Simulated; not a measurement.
**BHO (singlet): correlated methods under varied settings at distance B1–H3 = 1.173 Å**

What do other methods and options give for BHO (singlet) at this geometry, and how long do they take?

Method: the settings change from run to run; program: unnamed code, Gaussian basis.

27 further runs of the same task are left out: 4 for a known fault of the program, 2 for a mislabelled method, 16 that didn't finish, 5 set aside as unsound or not needed.

### Step 1. The system

The geometry derives from a PBE0/def2-TZVP stationary point (not a proven minimum). One bond is set to the value named and the two fragments are kept rigid.

3 atoms, charge 0, spin multiplicity 1.

Atoms are counted from 1 here; the program's logs count them from 0.

Bond lengths: B1–O2 1.198 Å, B1–H3 1.173 Å. Angles: O2–B1–H3 180.0°.

As a file:

```xyz
3
BHO
B     0.0000    0.0000    0.0084
O     0.0000    0.0000   -1.1895
H     0.0000    0.0000    1.1811
```

### Step 2. CCSDT(Q) on RHF/6-31G

in.yaml reads:

```yaml
crystal:
  periodic: [false, false, false]
  atoms:
    - {symbol: B, position_ang: [0.000000, 0.000000, 0.008418]}
    - {symbol: O, position_ang: [0.000000, 0.000000, -1.189543]}
    - {symbol: H, position_ang: [0.000000, 0.000000, 1.181125]}
basis:
  gaussian: {orbitals: 6-31G}
magnetization: {spin_polarized: false}
hamiltonian: {pseudopotentials: {relativity: scalar}}
correlation: {method: ccsdt_q, electrons: outside_noble_gas}
scf: {lower_state_search: off}
```

The run is started by

```console
$ dft run in.yaml --threads 1 --pin off --events-out ev --progress --plain --max-ram 2393MiB
```

The program printed, shortened:

```text
Functional definition: HF
  name "HF"
  cite "Fock, Z. Phys. 61, 126 (1930) doi:10.1007/BF01340294"
  parent pbe
[...]
388 factors; integrals over basis functions are off by at most 1.2e-7 eV
[...]
mean field -2725.86615054 eV, -100.1737333739 hartree, gradient 1.2e-6 eV, S^2 0.000000; 0 other end points of the search recorded, 0 dependent functions left out
2 core orbitals not correlated: weight in the atoms' cores, before any rotation towards them, 1.000 or more for the frozen orbitals, at most 0.000 for the correlated occupied ones
reference -2725.86615054 eV, -100.1737333739 hartree; 5, 5 occupied and 13, 13 virtual orbitals, 388 factors
second order -5.24215935 eV of doubles, -0.00000000 eV of singles
cycle   1  -4.90968293 eV  change    3.3e-1 eV  update   1.2e-1
[...]
cycle  14  -5.46266712 eV  change   -2.7e-7 eV  update   2.3e-7
perturbative correction -0.01869350 eV, -0.0006869735 hartree
Total energy: -2731.34751117 eV, -100.3751696615 hartree
Relativity: scalar
Checks for a lower state left out: stability, starts, cluster_reference, orbital_swaps, neighbouring_geometries, increment
```

It took 0.66 s on 1 thread of Arm Neoverse V1, shared host.

From the report: correlation -5.4814 eV; T1 0.020; largest double amplitude 0.09.

### Step 3. BCCD on RHF/aug-cc-pVDZ

in.yaml reads:

```yaml
crystal:
  periodic: [false, false, false]
  atoms:
    - {symbol: B, position_ang: [0.000000, 0.000000, 0.008418]}
    - {symbol: O, position_ang: [0.000000, 0.000000, -1.189543]}
    - {symbol: H, position_ang: [0.000000, 0.000000, 1.181125]}
basis:
  gaussian: {orbitals: aug-cc-pVDZ}
magnetization: {spin_polarized: false}
correlation: {method: bccd, electrons: valence}
output: {forces: true}
```

Same command.

The program printed, shortened:

```text
Functional definition: HF
  name "HF"
  cite "Fock, Z. Phys. 61, 126 (1930) doi:10.1007/BF01340294"
  parent pbe
[...]
532 factors; integrals over basis functions are off by at most 8.7e-4 eV
[...]
mean field -2725.98915345 eV, -100.1782536476 hartree, gradient 1.4e-6 eV, S^2 0.000000; 0 other end points of the search recorded, 0 dependent functions left out
2 core orbitals not correlated: weight in the atoms' cores, before any rotation towards them, 1.000 or more for the frozen orbitals, at most 0.000 for the correlated occupied ones
reference -2725.98915345 eV, -100.1782536476 hartree; 5, 5 occupied and 48, 48 virtual orbitals, 532 factors
second order -7.58769969 eV of doubles, -0.00000000 eV of singles
cycle   1  -7.41161441 eV  change    1.8e-1 eV  update   9.5e-2
[...]
cycle  10  -7.73962659 eV  change   -1.1e-7 eV  update   2.7e-6
[...]
Total energy: -2733.72878004 eV, -100.4626796785 hartree
Atom 0 at     0.000000     0.000000     0.008418 Å, force     0.000000    -0.000000     1.046551 eV/Å
Atom 1 at     0.000000     0.000000    -1.189543 Å, force     0.000000    -0.000000    -1.230822 eV/Å
Atom 2 at     0.000000     0.000000     1.181125 Å, force     0.000000     0.000000     0.184271 eV/Å
Dipole moment:    -0.000000     0.000000     0.577340 e Å
```

Wall time 1.8 s (1 thread of Arm Neoverse V1, shared host).

From the report: correlation -7.7396 eV; largest double amplitude 0.04.

### Step 4. CCSDT(Q) on RHF/def2-SVP

Edit in.yaml of step 3 so:

```diff
@@ -7,5 +7,5 @@
 basis:
-  gaussian: {orbitals: aug-cc-pVDZ}
+  gaussian: {orbitals: def2-SVP}
 magnetization: {spin_polarized: false}
-correlation: {method: bccd, electrons: valence}
-output: {forces: true}
+correlation: {method: ccsdt_q, electrons: outside_noble_gas, diis_vectors: 12}
+scf: {lower_state_search: off}
```

The command is unchanged.

The program printed, shortened:

```text
Functional definition: HF
  name "HF"
  cite "Fock, Z. Phys. 61, 126 (1930) doi:10.1007/BF01340294"
  parent pbe
[...]
546 factors; integrals over basis functions are off by at most 2.3e-7 eV
[...]
mean field -2723.54142312 eV, -100.0883012171 hartree, gradient 1.4e-6 eV, S^2 0.000000; 0 other end points of the search recorded, 0 dependent functions left out
2 core orbitals not correlated: weight in the atoms' cores, before any rotation towards them, 1.000 or more for the frozen orbitals, at most 0.000 for the correlated occupied ones
reference -2723.54142312 eV, -100.0883012171 hartree; 5, 5 occupied and 26, 26 virtual orbitals, 546 factors
second order -7.28224645 eV of doubles, -0.00000000 eV of singles
cycle   1  -7.14376901 eV  change    1.4e-1 eV  update   1.1e-1
[...]
cycle  13  -7.74604458 eV  change    6.0e-7 eV  update   8.0e-7
perturbative correction -0.02706101 eV, -0.0009944738 hartree
Total energy: -2731.31452871 eV, -100.3739575787 hartree
Checks for a lower state left out: stability, starts, cluster_reference, orbital_swaps, neighbouring_geometries, increment
```

Run time: 1.9 s. Hardware: 1 thread of Arm Neoverse V1, shared host.

From the report: correlation -7.7731 eV; T1 0.020; largest double amplitude 0.07.

### Step 5. BCCD/cc-pVTZ-DK

in.yaml reads:

```yaml
crystal:
  periodic: [false, false, false]
  atoms:
    - {symbol: B, position_ang: [0.000000, 0.000000, 0.008418]}
    - {symbol: O, position_ang: [0.000000, 0.000000, -1.189543]}
    - {symbol: H, position_ang: [0.000000, 0.000000, 1.181125]}
basis:
  gaussian: {orbitals: cc-pVTZ-DK}
magnetization: {spin_polarized: false}
hamiltonian: {xc: {name: B3LYP}}
correlation: {method: bccd, electrons: outside_noble_gas}
output: {forces: true}
```

Launched as before.

The program printed, shortened:

```text
Functional definition: B3LYP
  name "B3LYP"
  cite "Stephens, Devlin, Chabalowski & Frisch, J. Phys. Chem. 98, 11623 (1994) doi:10.1021/j100096a001"
  cite "Becke, Phys. Rev. A 38, 3098 (1988) doi:10.1103/PhysRevA.38.3098"
  cite "Lee, Yang & Parr, Phys. Rev. B 37, 785 (1988) doi:10.1103/PhysRevB.37.785"
  cite "Vosko, Wilk & Nusair, Can. J. Phys. 58, 1200 (1980) doi:10.1139/p80-159"
[...]
441 factors; integrals over basis functions are off by at most 1.5e-3 eV
[...]
mean field -2743.29542524 eV, -100.8142474051 hartree, gradient 1.8e-6 eV, S^2 0.000000; 0 other end points of the search recorded, 0 dependent functions left out
2 core orbitals not correlated: weight in the atoms' cores, before any rotation towards them, 1.000 or more for the frozen orbitals, at most 0.000 for the correlated occupied ones
reference -2727.89978381 eV, -100.2484680181 hartree; 5, 5 occupied and 67, 67 virtual orbitals, 441 factors
second order -9.47128848 eV of doubles, -0.30938367 eV of singles
cycle   1  -8.97331333 eV  change    7.9e-1 eV  update   1.1e-1
[...]
cycle  10  -9.40347157 eV  change    2.7e-6 eV  update   3.1e-6
[...]
Total energy: -2737.30325538 eV, -100.5940392243 hartree
Relativity: scalar
Atom 0 at     0.000000     0.000000     0.008418 Å, force     0.000000     0.000000     0.470209 eV/Å
Atom 1 at     0.000000     0.000000    -1.189543 Å, force    -0.000000    -0.000000    -0.364437 eV/Å
Atom 2 at     0.000000     0.000000     1.181125 Å, force    -0.000000    -0.000000    -0.105772 eV/Å
Dipole moment:     0.000000     0.000000     0.565183 e Å
```

Wall time 4.3 s (1 thread of Arm Neoverse V1, shared host); peak memory 0.26 GiB.

From the report: correlation -9.4035 eV; largest double amplitude 0.05.

### Step 6. MP2 on UHF/6-31++G**

in.yaml reads:

```yaml
crystal:
  periodic: [false, false, false]
  atoms:
    - {symbol: B, position_ang: [0.000000, 0.000000, 0.008418]}
    - {symbol: O, position_ang: [0.000000, 0.000000, -1.189543]}
    - {symbol: H, position_ang: [0.000000, 0.000000, 1.181125]}
basis:
  gaussian: {orbitals: "6-31++G**"}
magnetization: {spin_polarized: true, initial_magnetization: 0}
correlation: {method: mp2, electrons: all}
```

The command is unchanged.

The program printed:

```text
Functional definition: HF
  name "HF"
  cite "Fock, Z. Phys. 61, 126 (1930) doi:10.1007/BF01340294"
  parent pbe
  exchange = exact_x
  correlation = 0
387 factors; integrals over basis functions are off by at most 1.4e-3 eV
mean field evaluation 1: about -2721.9441 eV, gradient 3.0e1 eV
mean field evaluation 2: about -2721.9485 eV, gradient 3.0e1 eV
mean field evaluation 4: about -2725.7739 eV, gradient 1.7e0 eV
mean field evaluation 8: about -2725.8018 eV, gradient 1.0e-4 eV
mean field -2725.80179617 eV, -100.1713683945 hartree, gradient 2.6e-6 eV, S^2 0.000000; 0 other end points of the search recorded, 0 dependent functions left out
reference -2725.80179617 eV, -100.1713683945 hartree; 7, 7 occupied and 37, 37 virtual orbitals, 387 factors
second order -7.46396725 eV of doubles, -0.00000000 eV of singles
Total energy: -2733.26576343 eV, -100.4456641319 hartree
```

Wall time 0.18 s (1 thread of Arm Neoverse V1, shared host).

From the report: ⟨S²⟩ of the determinant 0.000 (pure singlet: 0.00).

### Step 7. CCSDT(Q) on RHF/6-31G

in.yaml reads:

```yaml
crystal:
  periodic: [false, false, false]
  atoms:
    - {symbol: B, position_ang: [0.000000, 0.000000, 0.008418]}
    - {symbol: O, position_ang: [0.000000, 0.000000, -1.189543]}
    - {symbol: H, position_ang: [0.000000, 0.000000, 1.181125]}
basis:
  gaussian: {orbitals: 6-31G}
magnetization: {spin_polarized: false}
correlation: {method: ccsdt_q, electrons: outside_noble_gas}
accuracy: high
```

The command is unchanged.

The program printed, shortened:

```text
Functional definition: HF
  name "HF"
  cite "Fock, Z. Phys. 61, 126 (1930) doi:10.1007/BF01340294"
  parent pbe
[...]
406 factors; integrals over basis functions are off by at most 3.5e-9 eV
[...]
mean field -2724.36048007 eV, -100.1184010048 hartree, gradient 1.8e-8 eV, S^2 0.000000; 0 other end points of the search recorded, 0 dependent functions left out
2 core orbitals not correlated: weight in the atoms' cores, before any rotation towards them, 1.000 or more for the frozen orbitals, at most 0.000 for the correlated occupied ones
reference -2724.36048007 eV, -100.1184010048 hartree; 5, 5 occupied and 13, 13 virtual orbitals, 406 factors
second order -5.24050044 eV of doubles, -0.00000000 eV of singles
cycle   1  -4.90880988 eV  change    3.3e-1 eV  update   1.2e-1
[...]
cycle  22  -5.46114699 eV  change   7.9e-10 eV  update  7.9e-10
perturbative correction -0.01867178 eV, -0.0006861751 hartree
Total energy: -2729.84029884 eV, -100.3197806302 hartree
```

It took 0.9 s on 1 thread of Arm Neoverse V1, shared host.

From the report: correlation -5.4798 eV; T1 0.020; largest double amplitude 0.09.

### Step 8. MRCISD+Q(4,5)/6-31G

Edit in.yaml of step 7 so:

```diff
@@ -8,4 +8,2 @@
   gaussian: {orbitals: 6-31G}
-magnetization: {spin_polarized: false}
-correlation: {method: ccsdt_q, electrons: outside_noble_gas}
-accuracy: high
+correlation: {method: fic_mrcisd_q, electrons: outside_noble_gas, active_space: {window: {electrons: 4, orbitals: 5}, states: [{multiplicity: 1, weights: [1, 1]}], root: 1}}
```

Same command.

The program printed, shortened:

```text
Functional definition: HF
  name "HF"
  cite "Fock, Z. Phys. 61, 126 (1930) doi:10.1007/BF01340294"
  parent pbe
[...]
388 factors; integrals over basis functions are off by at most 1.2e-7 eV
[...]
mean field -2724.36048007 eV, -100.1184010046 hartree, gradient 3.0e-6 eV, S^2 0.000000; 0 other end points of the search recorded, 0 dependent functions left out
reference -2724.36048007 eV, -100.1184010046 hartree; 7, 7 occupied and 13, 13 virtual orbitals, 388 factors
state -2726.34457729 eV, -100.1913152329 hartree
state -2717.85171070 eV, -99.8792081421 hartree
contracted CI cycle   1: correlation 0.00000000 eV, 0.0000000000 hartree, residual 1.64e1 eV
contracted CI cycle   2: correlation -3.16193868 eV, -0.1161991032 hartree, residual 2.92e0 eV
contracted CI cycle   3: correlation -3.28895816 eV, -0.1208669831 hartree, residual 7.34e-1 eV
[...]
contracted CI cycle   2: correlation -2.88149963 eV, -0.1058931582 hartree, residual 2.58e0 eV
contracted CI cycle   3: correlation -2.99162215 eV, -0.1099400864 hartree, residual 6.29e-1 eV
contracted CI cycle   4: correlation -2.99795175 eV, -0.1101726947 hartree, residual 2.11e-1 eV
contracted CI cycle   5: correlation -2.99871537 eV, -0.1102007572 hartree, residual 7.08e-2 eV
contracted CI cycle   6: correlation -2.99881174 eV, -0.1102042990 hartree, residual 2.88e-2 eV
contracted CI cycle   7: correlation -2.99882712 eV, -0.1102048641 hartree, residual 1.24e-2 eV
contracted CI cycle   8: correlation -2.99883022 eV, -0.1102049778 hartree, residual 5.12e-3 eV
contracted CI cycle   9: correlation -2.99883069 eV, -0.1102049953 hartree, residual 2.06e-3 eV
contracted CI cycle  10: correlation -2.99883077 eV, -0.1102049982 hartree, residual 8.56e-4 eV
state -2717.85171070 eV, -99.8792081421 hartree; corrected -2720.99313998 eV, -99.9946535389 hartree
Total energy: -2720.99313998 eV, -99.9946535389 hartree
```

Wall time 0.66 s (1 thread of Arm Neoverse V1, shared host).

From the report: 100 determinants; active occupations (of the averaged states) 1.95, 1.47, 0.53, 0.04, 0.01.

### Step 9. MP2 on RHF/6-31G

in.yaml reads:

```yaml
crystal:
  periodic: [false, false, false]
  atoms:
    - {symbol: B, position_ang: [0.000000, 0.000000, 0.008418]}
    - {symbol: O, position_ang: [0.000000, 0.000000, -1.189543]}
    - {symbol: H, position_ang: [0.000000, 0.000000, 1.181125]}
basis:
  gaussian: {orbitals: 6-31G}
magnetization: {spin_polarized: false}
correlation: {method: mp2, electrons: valence}
```

Launched as before.

The program printed:

```text
Functional definition: HF
  name "HF"
  cite "Fock, Z. Phys. 61, 126 (1930) doi:10.1007/BF01340294"
  parent pbe
  exchange = exact_x
  correlation = 0
233 factors; integrals over basis functions are off by at most 1.9e-4 eV
mean field evaluation 1: about -2720.7081 eV, gradient 4.0e1 eV
mean field evaluation 2: about -2720.7121 eV, gradient 4.0e1 eV
mean field evaluation 4: about -2724.3391 eV, gradient 1.9e0 eV
mean field evaluation 8: about -2724.3604 eV, gradient 6.0e-5 eV
mean field -2724.36037091 eV, -100.1183969931 hartree, gradient 3.0e-6 eV, S^2 0.000000; 0 other end points of the search recorded, 0 dependent functions left out
2 core orbitals not correlated: weight in the atoms' cores, before any rotation towards them, 1.000 or more for the frozen orbitals, at most 0.000 for the correlated occupied ones
reference -2724.36037091 eV, -100.1183969931 hartree; 5, 5 occupied and 13, 13 virtual orbitals, 233 factors
second order -5.24043421 eV of doubles, -0.00000000 eV of singles
Total energy: -2729.60080511 eV, -100.3109793980 hartree
```

Wall time 0.09 s (1 thread of Arm Neoverse V1, shared host).

### Step 10. CCSDT(Q) on UHF/6-31G

Edit in.yaml of step 9 so:

```diff
@@ -8,3 +8,4 @@
   gaussian: {orbitals: 6-31G}
-magnetization: {spin_polarized: false}
-correlation: {method: mp2, electrons: valence}
+magnetization: {spin_polarized: true, initial_magnetization: 0}
+hamiltonian: {pseudopotentials: {relativity: scalar}}
+correlation: {method: ccsdt_q, electrons: all}
```

Launched as before.

The program printed, shortened:

```text
Functional definition: HF
  name "HF"
  cite "Fock, Z. Phys. 61, 126 (1930) doi:10.1007/BF01340294"
  parent pbe
[...]
388 factors; integrals over basis functions are off by at most 1.2e-7 eV
[...]
mean field -2725.86615054 eV, -100.1737333739 hartree, gradient 1.9e-6 eV, S^2 0.000000; 0 other end points of the search recorded, 0 dependent functions left out
reference -2725.86615054 eV, -100.1737333739 hartree; 7, 7 occupied and 13, 13 virtual orbitals, 388 factors
second order -5.30466887 eV of doubles, -0.00000000 eV of singles
cycle   1  -4.96612201 eV  change    3.4e-1 eV  update   1.2e-1
[...]
cycle  13  -5.52141874 eV  change    1.3e-7 eV  update   8.4e-7
perturbative correction -0.01880617 eV, -0.0006911141 hartree
Total energy: -2731.40637545 eV, -100.3773328841 hartree
Relativity: scalar
```

Run time: 4.5 s. Hardware: 1 thread of Arm Neoverse V1, shared host.

From the report: ⟨S²⟩ of the determinant 0.000 (pure singlet: 0.00); correlation -5.5402 eV; T1 0.017; largest double amplitude 0.09.

### Step 11. The runs in one table

Where basis and cores are those of an earlier FCI/6-31G run (-2729.8364 eV), and the state is the same kind, the miss against it is given.

```tsv
level	correlated	functions	energy (eV)	from FCI (meV)	time
CCSDT(Q) on RHF/6-31G (relativity set)	outside noble gas	20	-2731.3475		0.66 s
BCCD on RHF/aug-cc-pVDZ	valence	55	-2733.7288		1.8 s
CCSDT(Q) on RHF/def2-SVP	outside noble gas	33	-2731.3145		1.9 s
BCCD/cc-pVTZ-DK (on B3LYP orbitals)	outside noble gas	74	-2737.3033		4.3 s
MP2 on UHF/6-31++G**	all	44	-2733.2658		0.18 s
CCSDT(Q) on RHF/6-31G	outside noble gas	20	-2729.8403	-3.9	0.9 s
MRCISD+Q(4,5)/6-31G (excited root 1 of an average)	outside noble gas	20	-2720.9931		0.66 s
MP2 on RHF/6-31G	valence	20	-2729.6008	235.6	0.09 s
CCSDT(Q) on UHF/6-31G (relativity set)	all	20	-2731.4064		4.5 s
```

### Step 12. What came out

```
quantity                                          value
    runs                                              9
quickest                       MP2 on RHF/6-31G, 0.09 s
 slowest  CCSDT(Q) on UHF/6-31G (relativity set), 4.5 s
```

In words: Total energies in different bases, with other cores or another treatment of relativity can't be set against each other. CCSDT(Q) on UHF/6-31G (relativity set) took 50 times as long as MP2 on RHF/6-31G; the jobs differ in more than the method. Among the correlated runs with a miss given, it spans -4 to +236 meV.
